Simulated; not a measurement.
# SiH₄O (triplet): correlated methods under varied settings at distance Si1–H5 along a hydrogen transfer = 1.537 Å

What do other methods and options give for SiH₄O (triplet) at this geometry, and how long do they take?

Program: an electronic-structure code, Gaussian basis. Level of theory: the settings change from run to run. These are calculated values, not measurements.

10 further runs of the same task are left out: 1 for a mislabelled method, 9 that didn't finish.

## Step 1: The geometry

The geometry derives from fragments relaxed apart (PBE0/def2-TZVP) and kept rigid, so it is no stationary point. A hydrogen atom is moved between rigid fragments.

6 atoms, charge 0, spin multiplicity 3.

Atoms are counted from 1 here; the program's logs count them from 0.

Bond lengths: Si1–H2 1.485 Å, Si1–H3 1.485 Å, Si1–H4 1.485 Å, Si1–H5 1.537 Å. Angles: H2–Si1–H3 109.5°, H2–Si1–H4 109.5°, H2–Si1–H5 109.5°, H3–Si1–H4 109.5°, H3–Si1–H5 109.5°, H4–Si1–H5 109.5°.

## Step 2: MP2 on UHF/cc-pVDZ

Contents of in.yaml:

```yaml
crystal:
  periodic: [false, false, false]
  atoms:
    - {symbol: Si, position_ang: [-0.944768, 0.000000, 0.000000]}
    - {symbol: H, position_ang: [-1.439640, 1.399708, 0.000000]}
    - {symbol: H, position_ang: [-1.439640, -0.699854, 1.212183]}
    - {symbol: H, position_ang: [-1.439640, -0.699854, -1.212183]}
    - {symbol: H, position_ang: [0.592232, 0.000000, 0.000000]}
    - {symbol: O, position_ang: [1.893232, 0.000000, 0.000000]}
basis:
  gaussian: {orbitals: cc-pVDZ}
magnetization: {spin_polarized: true, initial_magnetization: 2}
correlation: {method: mp2, electrons: all}
accuracy: high
```

Command:

```console
dft run in.yaml --threads 1 --pin off --events-out ev --progress --plain --max-ram 2393MiB
```

Log:

```text
Functional definition: HF
  name "HF"
  cite "Fock, Z. Phys. 61, 126 (1930) doi:10.1007/BF01340294"
  parent pbe
  exchange = exact_x
  correlation = 0
1128 factors; integrals over basis functions are off by at most 3.7e-9 eV
mean field evaluation 1: about -9957.2228 eV, gradient 1.3e1 eV
mean field evaluation 2: about -9957.2489 eV, gradient 1.3e1 eV
mean field evaluation 4: about -9958.9409 eV, gradient 2.7e0 eV
mean field evaluation 8: about -9959.1038 eV, gradient 2.4e-1 eV
mean field evaluation 16: about -9959.1054 eV, gradient 1.3e-8 eV
mean field evaluation 32: about -9959.1026 eV, gradient 4.9e-1 eV
mean field evaluation 64: about -9959.1054 eV, gradient 3.2e-2 eV
mean field evaluation 96: about -9959.1054 eV, gradient 8.8e-3 eV
mean field evaluation 128: about -9959.1054 eV, gradient 1.0e-8 eV
mean field -9959.10542670 eV, -365.9903739070 hartree, gradient 1.9e-10 eV, S^2 2.029465; 11 other end points of the search recorded, 0 dependent functions left out
reference -9959.10542670 eV, -365.9903739070 hartree; 14, 12 occupied and 38, 40 virtual orbitals, 1128 factors
second order -6.75958485 eV of doubles, -0.00000000 eV of singles
Total energy: -9965.86501155 eV, -366.2387840684 hartree
```

Run time: 4.7 s. Hardware: 1 thread of Arm Neoverse V2, shared host.

From the report: ⟨S²⟩ of the determinant 2.029 (pure triplet: 2.00).

## Step 3: CCSD(T) on ROHF/def2-mTZVP

Changes to in.yaml since step 2:

```diff
@@ -10,5 +10,4 @@
 basis:
-  gaussian: {orbitals: cc-pVDZ}
-magnetization: {spin_polarized: true, initial_magnetization: 2}
-correlation: {method: mp2, electrons: all}
-accuracy: high
+  gaussian: {orbitals: def2-mTZVP}
+magnetization: {spin_polarized: false, initial_magnetization: 2}
+correlation: {method: ccsd_t, electrons: valence}
```

The command is unchanged.

Log:

```text
Functional definition: HF
  name "HF"
  cite "Fock, Z. Phys. 61, 126 (1930) doi:10.1007/BF01340294"
  parent pbe
  exchange = exact_x
  correlation = 0
539 factors; integrals over basis functions are off by at most 1.0e-3 eV
mean field evaluation 1: about -9954.5443 eV, gradient 2.4e1 eV
mean field evaluation 2: about -9954.5727 eV, gradient 2.4e1 eV
mean field evaluation 4: about -9959.0239 eV, gradient 4.4e0 eV
mean field evaluation 8: about -9959.3032 eV, gradient 1.5e0 eV
mean field evaluation 16: about -9959.3548 eV, gradient 1.6e-6 eV
mean field evaluation 32: about -9959.3547 eV, gradient 1.3e-2 eV
mean field evaluation 64: about -9952.4433 eV, gradient 1.2e-1 eV
mean field evaluation 96: about -9959.3548 eV, gradient 2.0e-6 eV
mean field evaluation 128: about -9958.6594 eV, gradient 5.1e0 eV
mean field evaluation 160: about -9959.3540 eV, gradient 3.4e-1 eV
mean field evaluation 192: about -9946.8614 eV, gradient 4.2e1 eV
mean field evaluation 224: about -9952.4434 eV, gradient 4.0e-2 eV
mean field evaluation 256: about -9958.1707 eV, gradient 3.7e-3 eV
mean field evaluation 288: about -9951.9619 eV, gradient 1.4e-3 eV
mean field evaluation 320: about -9959.3547 eV, gradient 2.9e-2 eV
mean field evaluation 352: about -9954.0706 eV, gradient 1.1e0 eV
mean field -9959.35475010 eV, -365.9995363732 hartree, gradient 3.0e-6 eV, S^2 2.000000; 13 other end points of the search recorded, 0 dependent functions left out
mean field evaluation 384: about -9959.6861 eV, gradient 7.7e-2 eV
determinant -9959.35475010 eV, -365.9995363732 hartree, with singles and doubles -9966.78897368 eV, -366.2727390505 hartree
determinant -9958.17065810 eV, -365.9560217946 hartree, with singles and doubles -9964.96249418 eV, -366.2056171671 hartree
determinant -9952.44347101 eV, -365.7455515512 hartree, with singles and doubles -9960.93896529 eV, -366.0577552074 hartree
6 core orbitals not correlated: weight in the atoms' cores, before any rotation towards them, 1.000 or more for the frozen orbitals, at most 0.000 for the correlated occupied ones
reference -9959.35475010 eV, -365.9995363732 hartree; 8, 6 occupied and 44, 46 virtual orbitals, 539 factors
second order -6.09025117 eV of doubles, -0.18683301 eV of singles
cycle   1  -7.42181520 eV  change   -2.8e-1 eV  update   2.4e-2
cycle   2  -7.44979547 eV  change   -2.8e-2 eV  update   7.2e-3
cycle   3  -7.45644079 eV  change   -6.6e-3 eV  update   2.6e-3
cycle   4  -7.45901355 eV  change   -2.6e-3 eV  update   1.0e-3
cycle   5  -7.46016995 eV  change   -1.2e-3 eV  update   5.3e-4
cycle   6  -7.46072593 eV  change   -5.6e-4 eV  update   2.2e-4
cycle   7  -7.46096018 eV  change   -2.3e-4 eV  update   8.1e-5
cycle   8  -7.46101180 eV  change   -5.2e-5 eV  update   2.9e-5
cycle   9  -7.46101103 eV  change    7.7e-7 eV  update   1.1e-5
perturbative correction -0.17688421 eV, -0.0065003748 hartree
Total energy: -9966.99264534 eV, -366.2802238461 hartree
```

Run time: 4.8 s. Hardware: 1 thread of Arm Neoverse V2, shared host.

From the report: correlation -7.6379 eV; T1 0.037; largest double amplitude 0.04.

## Step 4: CCSD(T) on UHF/6-31G

Changes to in.yaml since step 3:

```diff
@@ -10,4 +10,4 @@
 basis:
-  gaussian: {orbitals: def2-mTZVP}
-magnetization: {spin_polarized: false, initial_magnetization: 2}
-correlation: {method: ccsd_t, electrons: valence}
+  gaussian: {orbitals: 6-31G, point_charges: [{charge: -0.50, position_ang: [6.169, 0.253, -0.536]}]}
+magnetization: {spin_polarized: true, initial_magnetization: 2}
+correlation: {method: ccsd_t, electrons: all}
```

Same command.

Log:

```text
Functional definition: HF
  name "HF"
  cite "Fock, Z. Phys. 61, 126 (1930) doi:10.1007/BF01340294"
  parent pbe
  exchange = exact_x
  correlation = 0
343 factors; integrals over basis functions are off by at most 3.2e-4 eV
mean field evaluation 1: about -9955.2771 eV, gradient 1.0e1 eV
mean field evaluation 2: about -9955.2830 eV, gradient 1.0e1 eV
mean field evaluation 4: about -9956.6920 eV, gradient 2.6e0 eV
mean field evaluation 8: about -9956.8741 eV, gradient 1.6e-1 eV
mean field evaluation 16: about -9956.8748 eV, gradient 1.8e-3 eV
mean field evaluation 32: about -9956.8752 eV, gradient 4.6e-2 eV
mean field evaluation 64: about -9956.8753 eV, gradient 1.6e-3 eV
mean field evaluation 96: about -9956.8753 eV, gradient 4.5e-3 eV
mean field evaluation 128: about -9956.8754 eV, gradient 1.2e-3 eV
mean field evaluation 160: about -9956.8752 eV, gradient 1.4e-3 eV
mean field -9956.87527579 eV, -365.9084173729 hartree, gradient 1.6e-10 eV, S^2 2.030831; 10 other end points of the search recorded, 0 dependent functions left out
determinant -9956.87527579 eV, -365.9084173729 hartree, with singles and doubles -9961.31769373 eV, -366.0716732210 hartree
determinant -9956.87515275 eV, -365.9084128514 hartree, with singles and doubles -9961.31756529 eV, -366.0716685009 hartree
determinant -9955.71723204 eV, -365.8658600501 hartree, with singles and doubles -9959.76578268 eV, -366.0146415416 hartree
determinant -9956.87527579 eV, -365.9084173729 hartree, with singles and doubles -9961.31875699 eV, -366.0717122951 hartree
determinant -9956.87515275 eV, -365.9084128514 hartree, with singles and doubles -9961.31867217 eV, -366.0717091778 hartree
reference -9956.87527579 eV, -365.9084173729 hartree; 14, 12 occupied and 16, 18 virtual orbitals, 343 factors
second order -3.51200752 eV of doubles, -0.00000000 eV of singles
cycle   1  -4.44347962 eV  change    1.6e-6 eV  update   2.0e-6
perturbative correction -0.05674687 eV, -0.0020854089 hartree
Total energy: -9961.37550228 eV, -366.0737976460 hartree
```

Run time: 3.5 s. Hardware: 1 thread of Arm Neoverse V2, shared host.

From the report: ⟨S²⟩ of the determinant 2.031 (pure triplet: 2.00); correlation -4.5002 eV; T1 0.015; largest double amplitude 0.05.

## Step 5: HF/6-31G*

Changes to in.yaml since step 4:

```diff
@@ -10,4 +10,5 @@
 basis:
-  gaussian: {orbitals: 6-31G, point_charges: [{charge: -0.50, position_ang: [6.169, 0.253, -0.536]}]}
-magnetization: {spin_polarized: true, initial_magnetization: 2}
-correlation: {method: ccsd_t, electrons: all}
+  gaussian: {orbitals: "6-31G*", fitting: {mean_field: def2-universal-jkfit}}
+magnetization: {spin_polarized: false, initial_magnetization: 2}
+hamiltonian: {xc: hf}
+output: {forces: true, orbitals: {seedname: orbitals}}
```

The command is unchanged.

Log:

```text
Functional definition: HF
  name "HF"
  cite "Fock, Z. Phys. 61, 126 (1930) doi:10.1007/BF01340294"
  parent pbe
  exchange = exact_x
  correlation = 0
277 factors; integrals over basis functions are off by at most 8.1e-2 eV
mean field evaluation 1: about -9955.0493 eV, gradient 1.8e1 eV
mean field evaluation 2: about -9957.0193 eV, gradient 1.5e1 eV
mean field evaluation 4: about -9957.9507 eV, gradient 2.1e0 eV
mean field evaluation 8: about -9958.0632 eV, gradient 5.6e-4 eV
mean field evaluation 16: about -9958.0629 eV, gradient 3.2e-1 eV
mean field evaluation 32: about -9958.0632 eV, gradient 5.7e-2 eV
mean field evaluation 64: about -9956.4367 eV, gradient 1.1e1 eV
mean field evaluation 96: about -9957.0100 eV, gradient 1.5e1 eV
mean field evaluation 128: about -9958.0632 eV, gradient 9.9e-4 eV
mean field -9958.06321331 eV, -365.9520732714 hartree, gradient 4.0e-6 eV, S^2 2.000000; 3 other end points of the search recorded, 0 dependent functions left out
the calculation of the forces begins
reference -9958.06321331 eV, -365.9520732714 hartree; 14, 12 occupied and 28, 30 virtual orbitals, 277 factors
Total energy: -9958.06321331 eV, -365.9520732714 hartree
Atom 0 at    -0.944768     0.000000     0.000000 Å, force    -0.459985    -0.026664     0.000000 eV/Å
Atom 1 at    -1.439640     1.399708     0.000000 Å, force     0.088648    -0.163144     0.000000 eV/Å
Atom 2 at    -1.439640    -0.699854     1.212183 Å, force     0.079385     0.090875    -0.145841 eV/Å
Atom 3 at    -1.439640    -0.699854    -1.212183 Å, force     0.079385     0.090875     0.145841 eV/Å
Atom 4 at     0.592232     0.000000     0.000000 Å, force    -2.960430     0.000535     0.000000 eV/Å
Atom 5 at     1.893232     0.000000     0.000000 Å, force     3.172997     0.007523    -0.000000 eV/Å
Dipole moment:    -0.121471     0.000707     0.000000 e Å
```

Run time: 0.45 s. Hardware: 1 thread of Arm Neoverse V2, shared host.

(Continued in part 2 of 2.)
